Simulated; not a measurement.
**BNH (doublet): from Hartree-Fock to the top rungs at distance B1–N2 = 2.812 Å, 6-31G**

How much of the correlation energy of BNH (doublet) does each wave-function method recover here?

Method: 6-31G, core rule «outside noble gas», up to 2 orbitals frozen; program: unnamed code, Gaussian basis.

Plan: UHF; CCSD(T) on UHF; BCCD(T) on ROHF; CISD; CCSDT(Q) on ROHF; CCSDT(Q) on UHF; CISDTQ; CCSDTQ on ROHF; CASSCF and MRCISD+Q, 3 electrons in 3 orbitals; CASSCF and NEVPT2, 3 electrons in 3 orbitals; CASSCF and MRCISD+Q, 9 electrons in 9 orbitals; CASSCF and NEVPT2, 9 electrons in 9 orbitals; Full CI; Full CI in the symmetry of the determinant.

21 further runs of the same task are left out: 2 for a known fault of the program, 13 that didn't finish, 6 set aside as unsound or not needed.

**1. The system**

The geometry derives from a PBE0/def2-TZVP stationary point (not a proven minimum). One bond is set to the value named and the two fragments are kept rigid.

3 atoms, charge 0, spin multiplicity 2.

Atoms are counted from 1 here; the program's logs count them from 0.

Bond lengths: B1–H3 1.174 Å.

In the tables R marks a restricted open-shell determinant and U an unrestricted one; 'pair' is the active space of 3 electrons in 3 orbitals; 'valence' is the active space of 9 electrons in 9 orbitals; energies count from the table's Hartree-Fock row.

**2. UHF**

File in.yaml:

```yaml
crystal:
  periodic: [false, false, false]
  atoms:
    - {symbol: B, position_ang: [0.000000, 0.000000, 0.546036]}
    - {symbol: N, position_ang: [0.000000, 0.000000, -2.265964]}
    - {symbol: H, position_ang: [0.000000, 0.000000, 1.719928]}
basis:
  gaussian: {orbitals: 6-31G}
magnetization: {spin_polarized: true, initial_magnetization: 1}
hamiltonian: {xc: hf}
output: {orbitals: {seedname: orbitals}}
```

Launch:

```
> dft run in.yaml --threads 1 --pin off --events-out ev --progress --plain --max-ram 2393MiB
```

What it wrote:

```text
Functional definition: HF
  name "HF"
  cite "Fock, Z. Phys. 61, 126 (1930) doi:10.1007/BF01340294"
  parent pbe
  exchange = exact_x
  correlation = 0
290 factors; integrals over basis functions are off by at most 2.5e-4 eV
mean field evaluation 1: about -2146.6175 eV, gradient 3.2e1 eV
mean field evaluation 2: about -2146.6169 eV, gradient 3.2e1 eV
mean field evaluation 4: about -2153.7084 eV, gradient 2.1e1 eV
mean field evaluation 8: about -2159.5034 eV, gradient 1.3e0 eV
mean field evaluation 16: about -2159.6258 eV, gradient 1.4e-5 eV
mean field evaluation 32: about -2161.2329 eV, gradient 2.3e-5 eV
mean field evaluation 64: about -2162.9323 eV, gradient 2.1e-1 eV
mean field evaluation 96: about -2160.7411 eV, gradient 2.3e0 eV
mean field evaluation 128: about -2159.6258 eV, gradient 2.7e-3 eV
mean field evaluation 160: about -2160.9617 eV, gradient 8.3e-5 eV
mean field -2162.93826718 eV, -79.4865152267 hartree, gradient 3.8e-6 eV, S^2 2.695396; 9 other end points of the search recorded, 0 dependent functions left out
reference -2162.93826718 eV, -79.4865152267 hartree; 7, 6 occupied and 13, 14 virtual orbitals, 290 factors
Total energy: -2162.93826718 eV, -79.4865152267 hartree
```

Wall time 1.2 s (1 thread of Arm Neoverse V2, shared host).

From the report: ⟨S²⟩ of the determinant 2.695 (pure doublet: 0.75). The determinant is far from a pure spin state, so its energy mixes those of several spin states (harmless only where they are near-degenerate, as at dissociation).

**3. CCSD(T) on UHF**

Edit in.yaml of step 2 so:

```diff
@@ -9,3 +9,3 @@
 magnetization: {spin_polarized: true, initial_magnetization: 1}
-hamiltonian: {xc: hf}
-output: {orbitals: {seedname: orbitals}}
+correlation: {method: ccsd_t, electrons: outside_noble_gas}
+output: {forces: true}
```

The command is unchanged.

What it wrote, shortened:

```text
Functional definition: HF
  name "HF"
  cite "Fock, Z. Phys. 61, 126 (1930) doi:10.1007/BF01340294"
  parent pbe
[...]
290 factors; integrals over basis functions are off by at most 2.5e-4 eV
[...]
mean field -2162.93826718 eV, -79.4865152267 hartree, gradient 3.8e-6 eV, S^2 2.695396; 17 other end points of the search recorded, 0 dependent functions left out
determinant -2162.93826718 eV, -79.4865152267 hartree, with singles and doubles -2164.82397269 eV, -79.5558136261 hartree
determinant -2161.23291154 eV, -79.4238445629 hartree, with singles and doubles -2164.36455260 eV, -79.5389302490 hartree
determinant -2161.14193017 eV, -79.4205010592 hartree, with singles and doubles -2164.56513379 eV, -79.5463014719 hartree
determinant -2161.08877361 eV, -79.4185475915 hartree, with singles and doubles -2164.38601532 eV, -79.5397189894 hartree
[...]
determinant -2159.62578967 eV, -79.3647839234 hartree, with singles and doubles -2163.09353739 eV, -79.4922213015 hartree
2 core orbitals not correlated: weight in the atoms' cores, before any rotation towards them, 1.000 or more for the frozen orbitals, at most 0.000 for the correlated occupied ones
reference -2162.93826718 eV, -79.4865152267 hartree; 5, 4 occupied and 13, 14 virtual orbitals, 290 factors
second order -1.37611667 eV of doubles, -0.00000000 eV of singles
cycle   1  -1.90343736 eV  change    5.7e-7 eV  update   3.9e-6
[...]
cycle   5  -1.90343628 eV  change    6.1e-8 eV  update   1.5e-6
perturbative correction -0.02767008 eV, -0.0010168566 hartree
[...]
Total energy: -2164.86937354 eV, -79.5574820765 hartree
Atom 0 at     0.000000     0.000000     0.546036 Å, force    -0.000000     0.000000    -1.211592 eV/Å
Atom 1 at     0.000000     0.000000    -2.265964 Å, force    -0.000000    -0.000000     0.428606 eV/Å
Atom 2 at     0.000000     0.000000     1.719928 Å, force     0.000000    -0.000000     0.782986 eV/Å
Dipole moment:     0.000000    -0.000000     0.067058 e Å
```

It took 4.4 s on 1 thread of Arm Neoverse V2, shared host.

From the report: ⟨S²⟩ of the determinant 2.695 (pure doublet: 0.75); correlation -1.9311 eV; T1 0.019; largest double amplitude 0.09. The determinant is far from a pure spin state, so its energy mixes those of several spin states (harmless only where they are near-degenerate, as at dissociation).

**4. BCCD(T) on ROHF**

Edit in.yaml of step 3 so:

```diff
@@ -8,4 +8,3 @@
   gaussian: {orbitals: 6-31G}
-magnetization: {spin_polarized: true, initial_magnetization: 1}
-correlation: {method: ccsd_t, electrons: outside_noble_gas}
-output: {forces: true}
+magnetization: {spin_polarized: false, initial_magnetization: 1}
+correlation: {method: bccd_t, electrons: outside_noble_gas}
```

Same command.

What it wrote, shortened:

```text
Functional definition: HF
  name "HF"
  cite "Fock, Z. Phys. 61, 126 (1930) doi:10.1007/BF01340294"
  parent pbe
[...]
290 factors; integrals over basis functions are off by at most 2.5e-4 eV
[...]
mean field -2159.60887638 eV, -79.3641623715 hartree, gradient 3.7e-6 eV, S^2 0.750000; 14 other end points of the search recorded, 0 dependent functions left out
[...]
determinant -2159.60887638 eV, -79.3641623715 hartree, with singles and doubles -2162.95710709 eV, -79.4872075806 hartree
determinant -2159.03396863 eV, -79.3430349013 hartree, with singles and doubles -2162.41144527 eV, -79.4671548784 hartree
determinant -2158.53864073 eV, -79.3248319368 hartree, with singles and doubles -2161.93674881 eV, -79.4497101053 hartree
determinant -2159.60887638 eV, -79.3641623715 hartree, with singles and doubles -2163.07248248 eV, -79.4914475478 hartree
determinant -2159.03396863 eV, -79.3430349013 hartree, with singles and doubles -2162.54139870 eV, -79.4719305790 hartree
[...]
unrestricted determinant -2162.93826718 eV, -79.4865152267 hartree, S^2 2.6954
2 core orbitals not correlated: weight in the atoms' cores, before any rotation towards them, 1.000 or more for the frozen orbitals, at most 0.000 for the correlated occupied ones
reference -2159.60887638 eV, -79.3641623715 hartree; 5, 4 occupied and 13, 14 virtual orbitals, 290 factors
second order -2.28865042 eV of doubles, -0.00842660 eV of singles
cycle   1  -3.69762631 eV  change   -2.3e-1 eV  update   1.6e-1
[...]
the amplitudes didn't converge, or were refused; trying again from first-order amplitudes
[...]
cycle  78  -3.26377859 eV  change    1.7e-7 eV  update   1.4e-6
perturbative correction -0.27826019 eV, -0.0102258732 hartree
WARN: the results are in doubt because among natural orbitals full CI differs from the method by -1.633 eV
Total energy: -2163.15091515 eV, -79.4943298955 hartree
In doubt: among natural orbitals full CI differs from the method by -1.633 eV
```

It took 3.4 s on 1 thread of Arm Neoverse V2, shared host.

From the report: correlation -3.5420 eV; largest double amplitude 0.35. The program marks this result as in doubt; its last lines say why.

**5. CISD**

Edit in.yaml of step 4 so:

```diff
@@ -9,2 +9,2 @@
 magnetization: {spin_polarized: false, initial_magnetization: 1}
-correlation: {method: bccd_t, electrons: outside_noble_gas}
+correlation: {active_space: {ras: {orbitals: [4, 1, 13], electrons: 9, max_holes: 2, max_particles: 2}, fixed_orbitals: true}}
```

The command is unchanged.

What it wrote:

```text
Functional definition: HF
  name "HF"
  cite "Fock, Z. Phys. 61, 126 (1930) doi:10.1007/BF01340294"
  parent pbe
  exchange = exact_x
  correlation = 0
290 factors; integrals over basis functions are off by at most 2.5e-4 eV
mean field evaluation 1: about -2146.3504 eV, gradient 4.5e1 eV
mean field evaluation 2: about -2146.3495 eV, gradient 4.5e1 eV
mean field evaluation 4: about -2152.2920 eV, gradient 3.4e1 eV
mean field evaluation 8: about -2159.6021 eV, gradient 9.8e-1 eV
mean field evaluation 16: about -2158.5255 eV, gradient 1.5e0 eV
mean field evaluation 32: about -2158.5386 eV, gradient 3.8e-2 eV
mean field evaluation 64: about -2159.3185 eV, gradient 1.3e0 eV
mean field evaluation 96: about -2158.5394 eV, gradient 4.5e-1 eV
mean field evaluation 128: about -2158.5386 eV, gradient 1.0e-3 eV
mean field -2159.60887638 eV, -79.3641623715 hartree, gradient 3.7e-6 eV, S^2 0.750000; 14 other end points of the search recorded, 0 dependent functions left out
reference -2159.60887638 eV, -79.3641623715 hartree; 7, 6 occupied and 13, 14 virtual orbitals, 290 factors
state -2163.01258627 eV, -79.4892464027 hartree
Total energy: -2163.01258627 eV, -79.4892464027 hartree
```

It took 0.63 s on 1 thread of Arm Neoverse V2, shared host.

From the report: 2,264 determinants.

**6. CCSDT(Q) on ROHF**

Edit in.yaml of step 5 so:

```diff
@@ -9,2 +9,2 @@
 magnetization: {spin_polarized: false, initial_magnetization: 1}
-correlation: {active_space: {ras: {orbitals: [4, 1, 13], electrons: 9, max_holes: 2, max_particles: 2}, fixed_orbitals: true}}
+correlation: {method: ccsdt_q, electrons: outside_noble_gas}
```

Same command.

What it wrote, shortened:

```text
Functional definition: HF
  name "HF"
  cite "Fock, Z. Phys. 61, 126 (1930) doi:10.1007/BF01340294"
  parent pbe
[...]
442 factors; integrals over basis functions are off by at most 1.2e-7 eV
[...]
mean field -2159.60889446 eV, -79.3641630358 hartree, gradient 3.7e-6 eV, S^2 0.750000; 14 other end points of the search recorded, 0 dependent functions left out
[...]
determinant -2159.60889446 eV, -79.3641630358 hartree, with singles and doubles -2162.95713956 eV, -79.4872087739 hartree
determinant -2159.03398912 eV, -79.3430356545 hartree, with singles and doubles -2162.41147653 eV, -79.4671560272 hartree
determinant -2158.53866026 eV, -79.3248326544 hartree, with singles and doubles -2161.93678287 eV, -79.4497113570 hartree
determinant -2159.60889446 eV, -79.3641630358 hartree, with singles and doubles -2163.07251764 eV, -79.4914488402 hartree
determinant -2159.03398912 eV, -79.3430356545 hartree, with singles and doubles -2162.54142961 eV, -79.4719317148 hartree
[...]
unrestricted determinant -2162.93827803 eV, -79.4865156254 hartree, S^2 2.6954
2 core orbitals not correlated: weight in the atoms' cores, before any rotation towards them, 1.000 or more for the frozen orbitals, at most 0.000 for the correlated occupied ones
reference -2159.60889446 eV, -79.3641630358 hartree; 5, 4 occupied and 13, 14 virtual orbitals, 442 factors
second order -2.28867283 eV of doubles, -0.00842656 eV of singles
cycle   1  -2.89528866 eV  change   -6.0e-1 eV  update   8.5e-2
[...]
the amplitudes didn't converge, or were refused; trying again from the screening CCSD amplitudes
[...]
cycle 170  -3.44273493 eV  change    1.9e-9 eV  update   1.0e-6
perturbative correction -0.01641735 eV, -0.0006033267 hartree
WARN: in the space of 8 natural orbitals, full CI finds another state of this spin 1.741 eV below this run's state, or below the method's energy where it doesn't find this run's state
Total energy: -2163.06804674 eV, -79.4912845376 hartree
```

Wall time 23 s (1 thread of Arm Neoverse V2, shared host).

From the report: correlation -3.4592 eV; T1 0.022; largest double amplitude 0.31. The report marks this result as in doubt.

**7. CCSDT(Q) on UHF**

Edit in.yaml of step 6 so:

```diff
@@ -8,3 +8,3 @@
   gaussian: {orbitals: 6-31G}
-magnetization: {spin_polarized: false, initial_magnetization: 1}
+magnetization: {spin_polarized: true, initial_magnetization: 1}
 correlation: {method: ccsdt_q, electrons: outside_noble_gas}
```

The command is unchanged.

What it wrote, shortened:

```text
Functional definition: HF
  name "HF"
  cite "Fock, Z. Phys. 61, 126 (1930) doi:10.1007/BF01340294"
  parent pbe
[...]
442 factors; integrals over basis functions are off by at most 1.2e-7 eV
[...]
mean field -2162.93827803 eV, -79.4865156254 hartree, gradient 3.8e-6 eV, S^2 2.695396; 17 other end points of the search recorded, 0 dependent functions left out
determinant -2162.93827803 eV, -79.4865156254 hartree, with singles and doubles -2164.82398044 eV, -79.5558139106 hartree
determinant -2161.23293535 eV, -79.4238454379 hartree, with singles and doubles -2164.36456254 eV, -79.5389306144 hartree
determinant -2161.14195802 eV, -79.4205020825 hartree, with singles and doubles -2164.56515001 eV, -79.5463020678 hartree
determinant -2161.08880440 eV, -79.4185487232 hartree, with singles and doubles -2164.38602389 eV, -79.5397193045 hartree
[...]
determinant -2160.66251238 eV, -79.4028827802 hartree, with no singles and doubles
determinant -2159.75538058 eV, -79.3695463015 hartree, with singles and doubles -2164.90205636 eV, -79.5586831480 hartree
determinant -2159.72536980 eV, -79.3684434256 hartree, with no singles and doubles
determinant -2159.62580771 eV, -79.3647845864 hartree, with singles and doubles -2163.09356453 eV, -79.4922222991 hartree
2 core orbitals not correlated: weight in the atoms' cores, before any rotation towards them, 1.000 or more for the frozen orbitals, at most 0.000 for the correlated occupied ones
reference -2162.93827803 eV, -79.4865156254 hartree; 5, 4 occupied and 13, 14 virtual orbitals, 442 factors
second order -1.37612234 eV of doubles, -0.00000000 eV of singles
cycle   1  -1.69910310 eV  change   -3.2e-1 eV  update   4.6e-2
[...]
cycle  62  -1.98734229 eV  change    1.0e-6 eV  update   6.3e-7
perturbative correction -0.00572129 eV, -0.0002102537 hartree
Total energy: -2164.93134162 eV, -79.5597593613 hartree
```

Wall time 8.5 s (1 thread of Arm Neoverse V2, shared host).

From the report: ⟨S²⟩ of the determinant 2.695 (pure doublet: 0.75); correlation -1.9931 eV; T1 0.035; largest double amplitude 0.24. The determinant is far from a pure spin state, so its energy mixes those of several spin states (harmless only where they are near-degenerate, as at dissociation).

**8. CISDTQ**

Edit in.yaml of step 7 so:

```diff
@@ -8,3 +8,3 @@
   gaussian: {orbitals: 6-31G}
-magnetization: {spin_polarized: true, initial_magnetization: 1}
-correlation: {method: ccsdt_q, electrons: outside_noble_gas}
+magnetization: {spin_polarized: false, initial_magnetization: 1}
+correlation: {active_space: {ras: {orbitals: [4, 1, 13], electrons: 9, max_holes: 4, max_particles: 4}, fixed_orbitals: true}}
```

Launched as before.

What it wrote:

```text
Functional definition: HF
  name "HF"
  cite "Fock, Z. Phys. 61, 126 (1930) doi:10.1007/BF01340294"
  parent pbe
  exchange = exact_x
  correlation = 0
290 factors; integrals over basis functions are off by at most 2.5e-4 eV
mean field evaluation 1: about -2146.3504 eV, gradient 4.5e1 eV
mean field evaluation 2: about -2146.3495 eV, gradient 4.5e1 eV
mean field evaluation 4: about -2152.2920 eV, gradient 3.4e1 eV
mean field evaluation 8: about -2159.6021 eV, gradient 9.8e-1 eV
mean field evaluation 16: about -2158.5255 eV, gradient 1.5e0 eV
mean field evaluation 32: about -2158.5386 eV, gradient 3.8e-2 eV
mean field evaluation 64: about -2159.3185 eV, gradient 1.3e0 eV
mean field evaluation 96: about -2158.5394 eV, gradient 4.5e-1 eV
mean field evaluation 128: about -2158.5386 eV, gradient 1.0e-3 eV
mean field -2159.60887638 eV, -79.3641623715 hartree, gradient 3.7e-6 eV, S^2 0.750000; 14 other end points of the search recorded, 0 dependent functions left out
reference -2159.60887638 eV, -79.3641623715 hartree; 7, 6 occupied and 13, 14 virtual orbitals, 290 factors
state -2164.88653631 eV, -79.5581127966 hartree
Total energy: -2164.88653631 eV, -79.5581127966 hartree
```

It took 11 s on 1 thread of Arm Neoverse V2, shared host.

From the report: 257,642 determinants.

**9. CCSDTQ on ROHF**

Edit in.yaml of step 8 so:

```diff
@@ -9,2 +9,2 @@
 magnetization: {spin_polarized: false, initial_magnetization: 1}
-correlation: {active_space: {ras: {orbitals: [4, 1, 13], electrons: 9, max_holes: 4, max_particles: 4}, fixed_orbitals: true}}
+correlation: {method: ccsdtq, electrons: outside_noble_gas}
```

Launched as before.

What it wrote:

```text
Functional definition: HF
  name "HF"
  cite "Fock, Z. Phys. 61, 126 (1930) doi:10.1007/BF01340294"
  parent pbe
  exchange = exact_x
  correlation = 0
442 factors; integrals over basis functions are off by at most 1.2e-7 eV
mean field evaluation 1: about -2146.3504 eV, gradient 4.5e1 eV
mean field evaluation 2: about -2146.3495 eV, gradient 4.5e1 eV
mean field evaluation 4: about -2152.2921 eV, gradient 3.4e1 eV
mean field evaluation 8: about -2159.6021 eV, gradient 9.8e-1 eV
mean field evaluation 16: about -2069.1788 eV, gradient 9.8e1 eV
mean field evaluation 32: about -2159.5307 eV, gradient 3.7e0 eV
mean field evaluation 64: about -2158.5821 eV, gradient 3.6e-1 eV
mean field evaluation 96: about -2158.5394 eV, gradient 2.8e-2 eV
mean field evaluation 128: about -2159.5060 eV, gradient 5.5e0 eV
mean field evaluation 160: about -2158.5233 eV, gradient 1.7e0 eV
mean field evaluation 192: about -2159.0339 eV, gradient 9.6e-2 eV
mean field evaluation 224: about -2158.5387 eV, gradient 8.1e-4 eV
mean field evaluation 256: about -2159.0134 eV, gradient 1.4e0 eV
mean field evaluation 288: about -2155.8917 eV, gradient 1.5e-3 eV
mean field evaluation 320: about -2152.6719 eV, gradient 1.2e0 eV
mean field evaluation 352: about -2133.1541 eV, gradient 4.6e1 eV
mean field evaluation 384: about -2152.9259 eV, gradient 4.4e-3 eV
mean field evaluation 416: about -2150.1873 eV, gradient 3.2e0 eV
mean field evaluation 448: about -2150.3212 eV, gradient 1.0e-1 eV
mean field evaluation 480: about -2148.7258 eV, gradient 5.1e1 eV
mean field evaluation 512: about -2158.5340 eV, gradient 8.6e-1 eV
mean field evaluation 544: about -2157.3572 eV, gradient 8.0e0 eV
mean field evaluation 576: about -2159.0340 eV, gradient 1.9e-2 eV
mean field evaluation 608: about -2159.6085 eV, gradient 1.5e-1 eV
mean field -2159.60889446 eV, -79.3641630358 hartree, gradient 3.7e-6 eV, S^2 0.750000; 14 other end points of the search recorded, 0 dependent functions left out
[... 6 lines left out ...]
determinant -2159.60889446 eV, -79.3641630358 hartree, with singles and doubles -2162.95713956 eV, -79.4872087739 hartree
determinant -2159.03398912 eV, -79.3430356545 hartree, with singles and doubles -2162.41147653 eV, -79.4671560272 hartree
determinant -2158.53866026 eV, -79.3248326544 hartree, with singles and doubles -2161.93678287 eV, -79.4497113570 hartree
determinant -2159.60889446 eV, -79.3641630358 hartree, with singles and doubles -2163.07251764 eV, -79.4914488402 hartree
determinant -2159.03398912 eV, -79.3430356545 hartree, with singles and doubles -2162.54142961 eV, -79.4719317148 hartree
[... 1 line left out ...]
unrestricted determinant -2162.93827803 eV, -79.4865156254 hartree, S^2 2.6954
2 core orbitals not correlated: weight in the atoms' cores, before any rotation towards them, 1.000 or more for the frozen orbitals, at most 0.000 for the correlated occupied ones
[... 1 line left out ...]
second order -2.28867283 eV of doubles, -0.00842656 eV of singles
[... 331 lines left out ...]
the amplitudes didn't converge, or were refused; trying again from the screening CCSD amplitudes
[... 340 lines left out ...]
Error: not converged in 300 cycles: update norm 1.625e-5, energy change 1.705e-7 eV, smallest ratio of the change in the update to the step in singles and doubles: 1.9e-2
```

Wall time 9.2 min (1 thread of Arm Neoverse V2, shared host); peak memory 0.31 GiB.

The run did not converge; it gives no energy for the table.

(Part 1 of 2 ends here.)
